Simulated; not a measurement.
# AlNH (doublet): from Hartree-Fock to the top rungs at scale of all distances = 2.443, 6-31G, part 2 of 3

Gaussian basis; 6-31G, core rule «outside noble gas», up to 6 orbitals frozen.

## Step 10: CCSDTQ on ROHF

in.yaml reads:

```yaml
crystal:
  periodic: [false, false, false]
  atoms:
    - {symbol: Al, position_ang: [0.000000, 0.000000, 0.124185]}
    - {symbol: N, position_ang: [0.000000, 0.000000, -4.108542]}
    - {symbol: H, position_ang: [0.000000, 0.000000, 3.984357]}
basis:
  gaussian: {orbitals: 6-31G}
magnetization: {spin_polarized: false, initial_magnetization: 1}
correlation: {method: ccsdtq, electrons: outside_noble_gas}
```

On the command line:

```
$ dft run in.yaml --threads 1 --pin off --events-out ev --progress --plain --max-ram 2393MiB
```

Output:

```text
Functional definition: HF
  name "HF"
  cite "Fock, Z. Phys. 61, 126 (1930) doi:10.1007/BF01340294"
  parent pbe
  exchange = exact_x
  correlation = 0
482 factors; integrals over basis functions are off by at most 2.4e-7 eV
mean field evaluation 1: about -8041.0716 eV, gradient 4.8e1 eV
mean field evaluation 2: about -8041.0729 eV, gradient 4.8e1 eV
mean field evaluation 4: about -7979.2550 eV, gradient 6.6e1 eV
mean field evaluation 8: about -8065.3146 eV, gradient 2.5e1 eV
mean field evaluation 16: about -8068.1476 eV, gradient 2.2e-3 eV
mean field evaluation 32: about -8066.5696 eV, gradient 1.4e1 eV
mean field evaluation 64: about -8068.8706 eV, gradient 4.7e-3 eV
mean field evaluation 96: about -8068.1476 eV, gradient 4.9e-4 eV
mean field evaluation 128: about -8068.7623 eV, gradient 3.9e0 eV
mean field evaluation 160: about -8068.8562 eV, gradient 1.7e-1 eV
mean field evaluation 192: about -8067.0499 eV, gradient 2.1e0 eV
mean field evaluation 224: about -8068.8702 eV, gradient 1.6e-2 eV
mean field evaluation 256: about -8068.8700 eV, gradient 2.1e-2 eV
mean field evaluation 288: about -8068.8654 eV, gradient 7.7e-6 eV
mean field evaluation 320: about -8068.5243 eV, gradient 5.8e0 eV
mean field evaluation 352: about -8068.8649 eV, gradient 5.7e-1 eV
mean field evaluation 384: about -8065.2037 eV, gradient 2.1e1 eV
mean field evaluation 416: about -8066.9266 eV, gradient 1.1e1 eV
mean field evaluation 448: about -8068.7343 eV, gradient 2.2e0 eV
mean field evaluation 480: about -8065.4205 eV, gradient 1.4e1 eV
mean field evaluation 512: about -8059.1691 eV, gradient 1.6e-1 eV
mean field evaluation 544: about -8068.8705 eV, gradient 1.5e-2 eV
mean field evaluation 576: about -8068.8284 eV, gradient 1.7e0 eV
mean field evaluation 608: about -8065.3494 eV, gradient 1.7e1 eV
mean field evaluation 640: about -8060.8197 eV, gradient 1.7e-3 eV
mean field evaluation 672: about -8060.4199 eV, gradient 7.3e-3 eV
mean field evaluation 704: about -8059.7876 eV, gradient 5.2e0 eV
mean field evaluation 736: about -8059.0846 eV, gradient 1.1e-3 eV
mean field evaluation 768: about -8059.2580 eV, gradient 2.6e0 eV
mean field evaluation 800: about -8059.1565 eV, gradient 2.0e-1 eV
mean field evaluation 832: about -8068.8654 eV, gradient 3.1e-6 eV
mean field evaluation 864: about -8067.3939 eV, gradient 6.5e0 eV
mean field evaluation 896: about -8060.1316 eV, gradient 1.1e1 eV
mean field evaluation 928: about -8068.5851 eV, gradient 3.2e0 eV
mean field evaluation 960: about -8065.3433 eV, gradient 8.5e0 eV
mean field evaluation 992: about -8060.6178 eV, gradient 5.0e0 eV
mean field evaluation 1024: about -8059.0846 eV, gradient 8.6e-4 eV
mean field evaluation 1056: about -8063.3778 eV, gradient 1.6e1 eV
mean field evaluation 1088: about -8068.7160 eV, gradient 4.7e0 eV
mean field evaluation 1120: about -8068.8706 eV, gradient 2.3e-3 eV
mean field evaluation 1152: about -8067.2955 eV, gradient 1.9e-4 eV
mean field evaluation 1184: about -8059.1561 eV, gradient 1.4e0 eV
mean field evaluation 1216: about -8058.1080 eV, gradient 4.2e1 eV
mean field evaluation 1248: about -8066.7520 eV, gradient 8.3e-1 eV
mean field evaluation 1280: about -8066.8902 eV, gradient 1.6e0 eV
mean field evaluation 1312: about -8066.7911 eV, gradient 1.9e0 eV
mean field evaluation 1344: about -8067.1546 eV, gradient 5.0e0 eV
mean field evaluation 1376: about -8066.8962 eV, gradient 1.4e0 eV
mean field evaluation 1408: about -8066.8288 eV, gradient 1.3e0 eV
mean field evaluation 1440: about -8068.8693 eV, gradient 2.2e-2 eV
mean field evaluation 1472: about -8060.8197 eV, gradient 2.5e-4 eV
mean field -8068.87055015 eV, -296.5255234410 hartree, gradient 3.0e-6 eV, S^2 0.750000; 21 other end points of the search recorded, 0 dependent functions left out
[... 14 lines left out ...]
determinant -8068.87055015 eV, -296.5255234410 hartree, with singles and doubles -8072.94572311 eV, -296.6752832851 hartree
determinant -8068.86543852 eV, -296.5253355922 hartree, with singles and doubles -8073.09348037 eV, -296.6807132644 hartree
determinant -8068.85509604 eV, -296.5249555129 hartree, with singles and doubles -8072.97625077 eV, -296.6764051559 hartree
determinant -8068.14762460 eV, -296.4989564173 hartree, with singles and doubles -8072.63583614 eV, -296.6638951492 hartree
determinant -8067.29554262 eV, -296.4676429818 hartree, with singles and doubles -8071.88462494 eV, -296.6362886465 hartree
determinant -8066.93222942 eV, -296.4542914680 hartree, with singles and doubles -8071.35813638 eV, -296.6169405488 hartree
determinant -8066.74689009 eV, -296.4474803735 hartree, with singles and doubles -8070.39338711 eV, -296.5814866672 hartree
determinant -8068.87055015 eV, -296.5255234410 hartree, with singles and doubles -8073.40647009 eV, -296.6922154244 hartree
determinant -8068.86543852 eV, -296.5253355922 hartree, with singles and doubles -8073.50236897 eV, -296.6957396431 hartree
determinant -8068.85509604 eV, -296.5249555129 hartree, with singles and doubles -8073.46102533 eV, -296.6942202923 hartree
determinant -8068.14762460 eV, -296.4989564173 hartree, with singles and doubles -8073.35006412 eV, -296.6901425431 hartree
unrestricted determinant -8074.64451663 eV, -296.7377127955 hartree, S^2 2.7546
6 core orbitals not correlated: weight in the atoms' cores, before any rotation towards them, 1.000 or more for the frozen orbitals, at most 0.000 for the correlated occupied ones
[... 1 line left out ...]
second order -2.65152876 eV of doubles, -0.00709911 eV of singles
[... 299 lines left out ...]
the amplitudes didn't converge, or were refused; trying again from the screening CCSD amplitudes
[... 299 lines left out ...]
Error: not converged in 300 cycles: update norm 2.118e-3, energy change -4.698e-3 eV, smallest ratio of the change in the update to the step in singles and doubles: 1.8e-3
```

It took 11 min on 1 thread of Arm Neoverse V1, shared host; peak memory 0.44 GiB.

The run did not converge; it gives no energy for the table.

## Step 11: CASSCF and MRCISD+Q, 3 electrons in 3 orbitals

in.yaml, as its differences from that of step 10:

```diff
@@ -9,2 +9,2 @@
 magnetization: {spin_polarized: false, initial_magnetization: 1}
-correlation: {method: ccsdtq, electrons: outside_noble_gas}
+correlation: {method: fic_mrcisd_q, electrons: outside_noble_gas, active_space: {window: {electrons: 3, orbitals: 3}}}
```

Launched as before.

Output:

```text
Functional definition: HF
  name "HF"
  cite "Fock, Z. Phys. 61, 126 (1930) doi:10.1007/BF01340294"
  parent pbe
  exchange = exact_x
  correlation = 0
303 factors; integrals over basis functions are off by at most 2.5e-4 eV
mean field evaluation 1: about -8041.0725 eV, gradient 4.8e1 eV
mean field evaluation 2: about -8041.0736 eV, gradient 4.8e1 eV
mean field evaluation 4: about -7979.2584 eV, gradient 6.6e1 eV
mean field evaluation 8: about -8065.3127 eV, gradient 2.5e1 eV
mean field evaluation 16: about -8068.1476 eV, gradient 2.2e-3 eV
mean field evaluation 32: about -8068.8654 eV, gradient 1.9e-6 eV
mean field evaluation 64: about -8068.7002 eV, gradient 4.3e0 eV
mean field evaluation 96: about -8068.1476 eV, gradient 6.8e-7 eV
mean field evaluation 128: about -8068.8657 eV, gradient 1.0e-1 eV
mean field evaluation 160: about -8068.8588 eV, gradient 2.6e-1 eV
mean field evaluation 192: about -8068.1465 eV, gradient 1.5e-1 eV
mean field evaluation 224: about -8068.8634 eV, gradient 6.8e-2 eV
mean field evaluation 256: about -8068.8654 eV, gradient 7.9e-7 eV
mean field evaluation 288: about -8059.1151 eV, gradient 1.2e1 eV
mean field evaluation 320: about -8061.0061 eV, gradient 7.2e0 eV
mean field evaluation 352: about -8068.8551 eV, gradient 5.8e-5 eV
mean field -8068.87050183 eV, -296.5255216653 hartree, gradient 3.0e-6 eV, S^2 0.750000; 19 other end points of the search recorded, 0 dependent functions left out
reference -8068.87050183 eV, -296.5255216653 hartree; 11, 10 occupied and 13, 14 virtual orbitals, 303 factors
state -8070.95893364 eV, -296.6022701188 hartree
contracted CI cycle   1: correlation 0.00000000 eV, 0.0000000000 hartree, residual 1.03e1 eV
contracted CI cycle   2: correlation -2.24503049 eV, -0.0825033487 hartree, residual 1.98e0 eV
contracted CI cycle   3: correlation -2.34465275 eV, -0.0861643994 hartree, residual 6.43e-1 eV
contracted CI cycle   4: correlation -2.35949541 eV, -0.0867098569 hartree, residual 4.68e-1 eV
contracted CI cycle   5: correlation -2.37754688 eV, -0.0873732361 hartree, residual 6.10e-1 eV
contracted CI cycle   6: correlation -2.39255926 eV, -0.0879249311 hartree, residual 3.65e-1 eV
contracted CI cycle   7: correlation -2.39922723 eV, -0.0881699744 hartree, residual 2.77e-1 eV
contracted CI cycle   8: correlation -2.40353991 eV, -0.0883284627 hartree, residual 2.45e-1 eV
contracted CI cycle   9: correlation -2.40534781 eV, -0.0883949017 hartree, residual 1.27e-1 eV
contracted CI cycle  10: correlation -2.40616744 eV, -0.0884250223 hartree, residual 1.13e-1 eV
contracted CI cycle  11: correlation -2.40907687 eV, -0.0885319420 hartree, residual 3.90e-1 eV
contracted CI cycle  12: correlation -2.39063416 eV, -0.0878541851 hartree, residual 5.40e-1 eV
contracted CI cycle  13: correlation -2.39583126 eV, -0.0880451748 hartree, residual 1.62e-1 eV
contracted CI cycle  14: correlation -2.39667893 eV, -0.0880763261 hartree, residual 8.77e-2 eV
contracted CI cycle  15: correlation -2.39705779 eV, -0.0880902490 hartree, residual 6.53e-2 eV
contracted CI cycle  16: correlation -2.39722672 eV, -0.0880964571 hartree, residual 4.56e-2 eV
contracted CI cycle  17: correlation -2.39734642 eV, -0.0881008561 hartree, residual 3.97e-2 eV
contracted CI cycle  18: correlation -2.39740518 eV, -0.0881030152 hartree, residual 2.54e-2 eV
contracted CI cycle  19: correlation -2.39742818 eV, -0.0881038605 hartree, residual 1.29e-2 eV
contracted CI cycle  20: correlation -2.39743308 eV, -0.0881040405 hartree, residual 5.58e-3 eV
contracted CI cycle  21: correlation -2.39743428 eV, -0.0881040849 hartree, residual 3.49e-3 eV
contracted CI cycle  22: correlation -2.39743485 eV, -0.0881041057 hartree, residual 3.04e-3 eV
contracted CI cycle  23: correlation -2.39743556 eV, -0.0881041317 hartree, residual 3.33e-3 eV
contracted CI cycle  24: correlation -2.39743633 eV, -0.0881041600 hartree, residual 3.23e-3 eV
contracted CI cycle  25: correlation -2.39743689 eV, -0.0881041806 hartree, residual 3.10e-3 eV
contracted CI cycle  26: correlation -2.39743803 eV, -0.0881042224 hartree, residual 6.02e-3 eV
contracted CI cycle  27: correlation -2.39737278 eV, -0.0881018247 hartree, residual 1.56e-1 eV
contracted CI cycle  28: correlation -2.39743247 eV, -0.0881040182 hartree, residual 6.28e-3 eV
contracted CI cycle  29: correlation -2.39743342 eV, -0.0881040531 hartree, residual 2.40e-3 eV
contracted CI cycle  30: correlation -2.39743359 eV, -0.0881040593 hartree, residual 1.04e-3 eV
contracted CI cycle  31: correlation -2.39743363 eV, -0.0881040608 hartree, residual 6.46e-4 eV
contracted CI cycle  32: correlation -2.39743365 eV, -0.0881040614 hartree, residual 5.29e-4 eV
contracted CI cycle  33: correlation -2.39743366 eV, -0.0881040618 hartree, residual 3.67e-4 eV
contracted CI cycle  34: correlation -2.39743366 eV, -0.0881040620 hartree, residual 2.15e-4 eV
state -8070.95893364 eV, -296.6022701188 hartree; corrected -8073.68719028 eV, -296.7025317011 hartree
state -8069.23918724 eV, -296.5390706043 hartree
contracted CI cycle   1: correlation 0.00000000 eV, 0.0000000000 hartree, residual 1.09e1 eV
contracted CI cycle   2: correlation -2.97178207 eV, -0.1092109767 hartree, residual 2.70e0 eV
contracted CI cycle   3: correlation -3.31828625 eV, -0.1219447705 hartree, residual 1.43e0 eV
contracted CI cycle   4: correlation -3.38851744 eV, -0.1245257190 hartree, residual 5.67e-1 eV
contracted CI cycle   5: correlation -3.40371255 eV, -0.1250841291 hartree, residual 2.99e-1 eV
contracted CI cycle   6: correlation -3.40732552 eV, -0.1252169033 hartree, residual 2.33e-1 eV
contracted CI cycle   7: correlation -3.40971981 eV, -0.1253048917 hartree, residual 2.11e-1 eV
contracted CI cycle   8: correlation -3.41261378 eV, -0.1254112434 hartree, residual 1.85e-1 eV
contracted CI cycle   9: correlation -3.41409762 eV, -0.1254657734 hartree, residual 8.37e-2 eV
contracted CI cycle  10: correlation -3.41432111 eV, -0.1254739863 hartree, residual 3.39e-2 eV
contracted CI cycle  11: correlation -3.41435569 eV, -0.1254752573 hartree, residual 1.41e-2 eV
contracted CI cycle  12: correlation -3.41436098 eV, -0.1254754517 hartree, residual 5.55e-3 eV
contracted CI cycle  13: correlation -3.41436196 eV, -0.1254754878 hartree, residual 3.05e-3 eV
contracted CI cycle  14: correlation -3.41436226 eV, -0.1254754986 hartree, residual 2.03e-3 eV
contracted CI cycle  15: correlation -3.41436250 eV, -0.1254755077 hartree, residual 1.51e-3 eV
contracted CI cycle  16: correlation -3.41436263 eV, -0.1254755122 hartree, residual 1.16e-3 eV
contracted CI cycle  17: correlation -3.41436267 eV, -0.1254755138 hartree, residual 6.03e-4 eV
contracted CI cycle  18: correlation -3.41436269 eV, -0.1254755144 hartree, residual 4.33e-4 eV
contracted CI cycle  19: correlation -3.41436270 eV, -0.1254755150 hartree, residual 4.75e-4 eV
contracted CI cycle  20: correlation -3.41436271 eV, -0.1254755153 hartree, residual 3.73e-4 eV
contracted CI cycle  21: correlation -3.41436272 eV, -0.1254755155 hartree, residual 2.17e-4 eV
state -8069.23918724 eV, -296.5390706043 hartree; corrected -8073.68091721 eV, -296.7023011701 hartree
state -8070.95893364 eV, -296.6022701188 hartree; corrected -8073.68719028 eV, -296.7025317011 hartree
state -8068.51662306 eV, -296.5125168604 hartree
contracted CI cycle   1: correlation 0.00000000 eV, 0.0000000000 hartree, residual 1.26e1 eV
contracted CI cycle   2: correlation -3.20534201 eV, -0.1177941463 hartree, residual 3.60e0 eV
contracted CI cycle   3: correlation -3.72105498 eV, -0.1367462485 hartree, residual 2.29e0 eV
contracted CI cycle   4: correlation -3.87674322 eV, -0.1424676855 hartree, residual 9.23e-1 eV
contracted CI cycle   5: correlation -3.90668579 eV, -0.1435680547 hartree, residual 5.81e-1 eV
contracted CI cycle   6: correlation -3.92072520 eV, -0.1440839937 hartree, residual 3.19e-1 eV
contracted CI cycle   7: correlation -3.92453689 eV, -0.1442240705 hartree, residual 1.95e-1 eV
contracted CI cycle   8: correlation -3.92631882 eV, -0.1442895551 hartree, residual 1.52e-1 eV
contracted CI cycle   9: correlation -3.92751231 eV, -0.1443334151 hartree, residual 1.17e-1 eV
contracted CI cycle  10: correlation -3.92801756 eV, -0.1443519827 hartree, residual 7.23e-2 eV
contracted CI cycle  11: correlation -3.92819890 eV, -0.1443586470 hartree, residual 3.65e-2 eV
contracted CI cycle  12: correlation -3.92824914 eV, -0.1443604933 hartree, residual 2.25e-2 eV
contracted CI cycle  13: correlation -3.92827333 eV, -0.1443613824 hartree, residual 1.56e-2 eV
contracted CI cycle  14: correlation -3.92828303 eV, -0.1443617388 hartree, residual 8.93e-3 eV
contracted CI cycle  15: correlation -3.92828552 eV, -0.1443618301 hartree, residual 3.41e-3 eV
contracted CI cycle  16: correlation -3.92828586 eV, -0.1443618426 hartree, residual 1.57e-3 eV
contracted CI cycle  17: correlation -3.92828592 eV, -0.1443618450 hartree, residual 6.45e-4 eV
contracted CI cycle  18: correlation -3.92828594 eV, -0.1443618455 hartree, residual 3.47e-4 eV
contracted CI cycle  19: correlation -3.92828594 eV, -0.1443618457 hartree, residual 2.88e-4 eV
contracted CI cycle  20: correlation -3.92828595 eV, -0.1443618459 hartree, residual 3.29e-4 eV
contracted CI cycle  21: correlation -3.92828595 eV, -0.1443618461 hartree, residual 2.03e-4 eV
state -8068.51662306 eV, -296.5125168604 hartree; corrected -8073.85808160 eV, -296.7088118413 hartree
state -8068.51662306 eV, -296.5125168604 hartree; corrected -8073.85808160 eV, -296.7088118413 hartree
state -8070.79368361 eV, -296.5961972921 hartree
contracted CI cycle   1: correlation 0.00000000 eV, 0.0000000000 hartree, residual 1.02e1 eV
contracted CI cycle   2: correlation -2.21636851 eV, -0.0814500405 hartree, residual 1.93e0 eV
contracted CI cycle   3: correlation -2.30758928 eV, -0.0848023418 hartree, residual 4.79e-1 eV
contracted CI cycle   4: correlation -2.32074652 eV, -0.0852858616 hartree, residual 4.93e-1 eV
contracted CI cycle   5: correlation -2.34543955 eV, -0.0861933138 hartree, residual 6.57e-1 eV
contracted CI cycle   6: correlation -2.36156232 eV, -0.0867858145 hartree, residual 2.77e-1 eV
contracted CI cycle   7: correlation -2.36356787 eV, -0.0868595171 hartree, residual 1.09e-1 eV
contracted CI cycle   8: correlation -2.36392680 eV, -0.0868727076 hartree, residual 5.17e-2 eV
contracted CI cycle   9: correlation -2.36409273 eV, -0.0868788054 hartree, residual 4.31e-2 eV
contracted CI cycle  10: correlation -2.36415476 eV, -0.0868810848 hartree, residual 2.31e-2 eV
contracted CI cycle  11: correlation -2.36418292 eV, -0.0868821196 hartree, residual 2.61e-2 eV
contracted CI cycle  12: correlation -2.36423252 eV, -0.0868839425 hartree, residual 3.08e-2 eV
contracted CI cycle  13: correlation -2.36428374 eV, -0.0868858248 hartree, residual 2.31e-2 eV
contracted CI cycle  14: correlation -2.36430288 eV, -0.0868865284 hartree, residual 1.39e-2 eV
contracted CI cycle  15: correlation -2.36431149 eV, -0.0868868448 hartree, residual 9.57e-3 eV
contracted CI cycle  16: correlation -2.36431544 eV, -0.0868869897 hartree, residual 6.92e-3 eV
contracted CI cycle  17: correlation -2.36431813 eV, -0.0868870888 hartree, residual 6.33e-3 eV
contracted CI cycle  18: correlation -2.36431988 eV, -0.0868871528 hartree, residual 5.81e-3 eV
contracted CI cycle  19: correlation -2.36432147 eV, -0.0868872113 hartree, residual 4.44e-3 eV
contracted CI cycle  20: correlation -2.36432205 eV, -0.0868872327 hartree, residual 2.33e-3 eV
contracted CI cycle  21: correlation -2.36432221 eV, -0.0868872385 hartree, residual 1.02e-3 eV
contracted CI cycle  22: correlation -2.36432225 eV, -0.0868872399 hartree, residual 6.13e-4 eV
state -8070.79368361 eV, -296.5961972921 hartree; corrected -8073.46628974 eV, -296.6944137558 hartree
state -8068.51662306 eV, -296.5125168604 hartree; corrected -8073.85808160 eV, -296.7088118413 hartree
the orbitals are reached from a further start. From the first start the search ends at -8070.95893327 eV, -296.6022701053 hartree
WARN: the results are in doubt because another end's mean lies 2.442 eV lower, and its corrected mean 0.171 eV higher
Total energy: -8073.85808160 eV, -296.7088118413 hartree
In doubt: another end's mean lies 2.442 eV lower, and its corrected mean 0.171 eV higher
```

It took 5 s on 1 thread of Arm Neoverse V1, shared host.

From the report: 4 determinants; active occupations 1.95, 1.00, 0.05. Mind the lines of doubt at the end of the log.

(Continued in part 3 of 3.)
